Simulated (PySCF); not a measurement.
# B3LYP/def2-SVP run of AlH (SMILES [AlH])

What is the energy change on altering one bond length of AlH at B3LYP/def2-SVP? 

Program for the calculation: PySCF 2.14.0.

10 further runs of the same task are left out: 10 set aside as unsound or not needed.

## Step 1: Starting point

The species is AlH (2 atoms), meant as a singlet with charge 0. As SMILES, `[AlH]`. The shape is that of a PBE0-D4/def2-TZVP optimisation.

Bond lengths: Al1–H2 1.665 Å.

## Step 2: A single-point energy at B3LYP/def2-SVP

File job.py:

```python
# AlH
from pyscf import gto, dft

mol = gto.M(
    atom=[
    ('Al', (-0.000000, 0.000000, -0.025640)),
    ('H', (0.000000, -0.000000, 1.639110)),
],
    verbose=4,
    basis='def2-svp',
    max_memory=1860,
    charge=0,
    spin=0,
)

mf = dft.RKS(mol)
mf.xc = 'b3lyp'
mf.conv_tol = 1e-10
mf.grids.level = 5
mf.kernel()
if not mf.converged:
    mf = mf.newton().run(mf.mo_coeff, mf.mo_occ)

etot = mf.e_tot
print('E = %.10f Eh' % etot)
```

The run is started by

```
$ OMP_NUM_THREADS=1 python job.py
```

Standard output:

```text
PySCF version 2.14.0

[INPUT] num. atoms = 2
[INPUT] num. electrons = 14
[INPUT] charge = 0
[INPUT] spin (= nelec alpha-beta = 2S) = 0
[INPUT] symmetry False subgroup None
[INPUT] Mole.unit = angstrom
[INPUT] Symbol           X                Y                Z      unit          X                Y                Z       unit  Magmom
[INPUT]  1 Al     0.000000000000   0.000000000000  -0.025640000000 AA    0.000000000000   0.000000000000  -0.048452577834 Bohr   0.0
[INPUT]  2 H      0.000000000000   0.000000000000   1.639110000000 AA    0.000000000000   0.000000000000   3.097468988036 Bohr   0.0

nuclear repulsion = 4.13233442977024
number of shells = 11
number of NR pGTOs = 43
number of NR cGTOs = 23
basis = def2-svp
ecp = {}

******** <class 'pyscf.dft.rks.RKS'> ********
method = RKS
initial guess = minao
damping factor = 0
level_shift factor = 0
DIIS = <class 'pyscf.scf.diis.CDIIS'>
diis_start_cycle = 1
diis_space = 8
diis_damp = 0
SCF conv_tol = 1e-10
SCF conv_tol_grad = None
SCF max_cycles = 50
direct_scf = True
direct_scf_tol = 1e-13
XC library pyscf.dft.libxc version 7.0.0
    S. Lehtola, C. Steigemann, M. J.T. Oliveira, and M. A.L. Marques.,  SoftwareX 7, 1–5 (2018)
XC functionals = b3lyp
    P. J. Stephens, F. J. Devlin, C. F. Chabalowski, and M. J. Frisch.,  J. Phys. Chem. 98, 11623 (1994)
radial grids:
    Treutler-Ahlrichs [JCP 102, 346 (1995); DOI:10.1063/1.469408] (M4) radial grids

becke partition: Becke, JCP 88, 2547 (1988); DOI:10.1063/1.454033
pruning grids: <function nwchem_prune>
grids dens level: 5
symmetrized grids: False
atomic radii adjust function: <function treutler_atomic_radii_adjust>
small_rho_cutoff = 0
Set gradient conv threshold to 1e-05
Initial guess from minao.
tot grids = 66592
init E= -242.782156458339
  HOMO = -0.199972637582917  LUMO = -0.075565789483851  gap/eV = 3.38528
cycle= 1 E= -242.909385762744  delta_E= -0.127  |g|= 0.136  |ddm|= 1.06
  HOMO = -0.200361762078535  LUMO = -0.0758093484747667  gap/eV = 3.38924
cycle= 2 E= -242.915573509693  delta_E= -0.00619  |g|= 0.0693  |ddm|= 0.44
  HOMO = -0.205556105302886  LUMO = -0.0701337311388139  gap/eV = 3.68503
cycle= 3 E= -242.918516271369  delta_E= -0.00294  |g|= 0.00527  |ddm|= 0.192
  HOMO = -0.20630481492251  LUMO = -0.0704293202538548  gap/eV = 3.69736
cycle= 4 E= -242.918535579076  delta_E= -1.93e-05  |g|= 0.000491  |ddm|= 0.0204
  HOMO = -0.206367432922159  LUMO = -0.0705185595095318  gap/eV = 3.69664
cycle= 5 E= -242.918535705085  delta_E= -1.26e-07  |g|= 6.56e-05  |ddm|= 0.00111
  HOMO = -0.20632766723366  LUMO = -0.0704893437573627  gap/eV = 3.69635
cycle= 6 E= -242.918535707061  delta_E= -1.98e-09  |g|= 3.52e-06  |ddm|= 0.000243
  HOMO = -0.2063271071745  LUMO = -0.0704893124096043  gap/eV = 3.69633
cycle= 7 E= -242.918535707066  delta_E= -5.4e-12  |g|= 3.85e-07  |ddm|= 8.94e-06
  HOMO = -0.206327235170047  LUMO = -0.0704894905918055  gap/eV = 3.69633
Extra cycle  E= -242.918535707066  delta_E= 5.68e-14  |g|= 1.79e-07  |ddm|= 1.55e-06
converged SCF energy = -242.918535707066
E = -242.9185357071 Eh
```

Wall time 1.2 s (1 thread of Arm Neoverse V2, shared host); peak memory 0.17 GiB.

## Step 3: The distorted shape at the same level

File calc.py:

```python
from pyscf import gto, dft

mol = gto.M(
    atom=[
    ('Al', (-0.000000, 0.000000, -1.357490)),
    ('H', (0.000000, -0.000000, 1.639110)),
],
    basis='def2-svp',
    max_memory=1860,
    spin=0,
    verbose=3,
)

mf = dft.RKS(mol)
mf.xc = 'b3lyp'
mf.conv_tol = 1e-10
mf.grids.level = 5
mf.kernel()
if not mf.converged:
    mf = mf.newton().run(mf.mo_coeff, mf.mo_occ)

e_final = mf.e_tot
print('Final energy', e_final)
```

The run is started by

```
$ OMP_NUM_THREADS=1 python calc.py
```

Standard output:

```text
converged SCF energy = -242.836736949863
Final energy -242.8367369498629
```

Wall time 1.7 s (1 thread of Arm Neoverse V2, shared host); peak memory 0.17 GiB.

## Step 4: Summary of results

Level: B3LYP/def2-SVP.

```
                                                          quantity          value
                                         first shape: total energy  -242.91854 Eh
                                        first shape: dipole moment         0.02 D
                                          first shape: HOMO energy       -5.61 eV
                                          first shape: LUMO energy       -1.92 eV
                                        first shape: HOMO–LUMO gap        3.70 eV
                                     distorted shape: total energy  -242.83674 Eh
                                    distorted shape: dipole moment         4.63 D
                                      distorted shape: HOMO energy       -4.87 eV
                                      distorted shape: LUMO energy       -2.66 eV
                                    distorted shape: HOMO–LUMO gap        2.21 eV
energy change with the Al1–H2 bond stretched from 1.665 to 2.997 Å       2.226 eV
```

One bond (distorted shape) is far stretched, which a spin-restricted single reference describes badly; a broken-symmetry solution may lie lower. With the Al1–H2 bond stretched from 1.665 to 2.997 Å the energy rises by 2.23 eV (215 kJ/mol). The first shape isn't relaxed at this level, so the change isn't measured from a minimum. A restricted reference can't describe the breaking bond well at this length.
